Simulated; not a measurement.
Screening note. When phonons scatter at every half wavelength, the thermal conductivity falls to a floor that sound speeds and atom density alone fix.

The reference row is MgO. High-temperature limit of the Cahill–Pohl model. A layer 10 nm thick carries 3 GW/m².

Where the numbers come from: v_l, v_t, Young's modulus: PBE, elastic tensor, Hill average; volume per atom: PBE, relaxed cell; gap: PBE.

Model phases, started by placing the elements on a structure type or from a typed cell, with no claim that they are known: 4H-GaN. Runs started from generated or typed cells of the structure named: AlN; MgO; GaP; AlAs; BP; cubic BN; AlP. Over 15 meV/atom above the lowest phase of their formula at hand: AlN (24 meV/atom, r²SCAN), cubic BN (60 meV/atom, r²SCAN). Spin–orbit coupling is left out unless named; it moves the gap of GaP, 4H-GaN by under 0.05 eV; no shift is given for AlAs.

| crystal | v_l (km/s) | v_t (km/s) | V (Å³/atom) | Young's modulus (GPa) | E_g (eV) | measured κ near 300 K (W/(m·K)) |
|---|---|---|---|---|---|---|
| AlN (zinc blende) | 10.51 | 6.13 | 10.67 | 298 | 3.31 | – |
| MgO (rock salt), reference | 9.36 | 5.80 | 9.62 | 278 | 4.46 | – |
| GaP (zinc blende) | 6.02 | 3.58 | 20.86 | 126 | 1.58 | – |
| AlAs (zinc blende) | 5.78 | 3.33 | 23.50 | 100.0 | 1.50 | 98 |
| 4H-GaN | 7.24 | 4.18 | 11.76 | 259 | 1.62 | – |
| BP (zinc blende) | 11.32 | 7.41 | 11.76 | 364 | 1.25 | – |
| K2S (anti-fluorite) | 4.21 | 2.34 | 34.63 | 24.7 | 2.32 | – |
| 4H-SiC | 12.05 | 7.64 | 10.50 | 431 | 2.22 | – |
| cubic BN | 15.93 | 10.49 | 5.95 | 851 | 4.46 | 760 |
| AlP (zinc blende) | 7.94 | 4.51 | 20.88 | 118 | 1.63 | 90 |

Working rules: κ_min = k_B n^(2/3)(v_l + 2v_t)/2.48 = 0.5567 (v_l + 2v_t)/V^(2/3); drop = flux × thickness/κ_min; relative value = κ_min/κ_min,ref.

### Question
Compute κ_min, temperature drop and relative κ_min for AlN, showing the steps.

### Answer

1. κ_min = 0.5567 × (10.51 + 2 × 6.13)/10.67^(2/3) = 2.615 W/(m·K)
2. temperature drop: 3 GW/m² × 10 nm/2.615 = 11 K
3. relative κ_min: 2.615/2.580 = 1.01

### Question
Which order results for relative κ_min (lowest first)?

### Answer
The same steps for every row:

```tsv
crystal	κ_min (W/(m·K))	temperature drop (K)	κ_min (relative)
AlN (zinc blende)	2.615	11	1.01
MgO (rock salt), reference	2.580	12	1.00
GaP (zinc blende)	0.968	31	0.38
AlAs (zinc blende)	0.844	36	0.33
4H-GaN	1.679	18	0.65
BP (zinc blende)	2.814	11	1.09
K2S (anti-fluorite)	0.466	64	0.18
4H-SiC	3.173	9.5	1.23
cubic BN	6.258	4.8	2.43
AlP (zinc blende)	1.245	24	0.48
```

By relative κ_min (lowest first): K2S (0.18 ± 0.0080), AlAs (0.33 ± 0.015), GaP (0.38 ± 0.017), AlP (0.48 ± 0.021), 4H-GaN (0.65 ± 0.029), MgO (1.00 ± 0.044) ≈ AlN (1.01 ± 0.045), BP (1.09 ± 0.049), 4H-SiC (1.23 ± 0.055), cubic BN (2.43 ± 0.11). The ± follows from allowances picked for this note (v_l 5 %, v_t 5 %, volume per atom 4 %), carried to first order and added in quadrature, each row's own inputs moving alone; ≈ joins neighbours closer than their two ± added in quadrature. 5 of the 9 others clearly beat the reference on this figure.

### Question
How does κ_min vary with Young's modulus across these crystals?

### Answer
κ_min rises with Young's modulus in these rows (rank correlation 0.99 over 10 rows). The usual reason: stiff bonds mean fast sound.

κ_min estimates the floor for disordered forms near or above the Debye temperature; it is no prediction for the crystal, which as a rule conducts more, and far more where bonds are stiff. Only crystals with gaps over 1.2 eV at this level were drawn, so that electrons carry little heat when undoped. Where several phases of a formula are at hand, those over 0.1 eV/atom above the lowest were not drawn (by r²SCAN where it compared them, else by the largest value; a layered or molecular lowest phase counts only with a dispersion term); other phases could lie lower still. Crystals of Pb, Bi, Tl or Hg, those whose gap spin–orbit coupling moves by over 0.3 eV, and those of Te, I or Sb with no such test at hand were not drawn. The rows are a sample and no shortlist: familiar crystals first, some related and some not, whatever their agreement with measurement; tables with many equal figures were not kept. Limits of the draw: no hydrogen; for moduli and speeds, an anisotropy index under 2.5, no layered crystals; no unfamiliar magnets, and cubic perovskites only if shown or known to be stable. As a rule kept out of such tables: 4f compounds, open-shell compounds run without a Hubbard term, cells found unstable in the tests at hand, cells close to a higher symmetry, and runs set to a pressure or over 12 % in volume from the crystal's fullest run. A dash marks a value that is not given here.

A measured value of the kinds listed is shown where the reference table holds a checked lead value of that kind for the structure, not marked there as doubtful, approximate or recalled, whatever its agreement with ours; values from the Materials Project, the COD, web pages and sources after 2024 are not used, and direct gaps only where our runs find the gap direct. Sources of the measured entries: AlAs κ near 300 K (lattice; room temperature; 300 K), cubic BN κ near 300 K (lattice; room temperature; 300 K), AlP κ near 300 K (lattice; room temperature; 300 K), as given in Toher et al. 2017, arXiv:1611.05714. Differences from them hold thermal and zero-point effects unless the basis says static lattice.
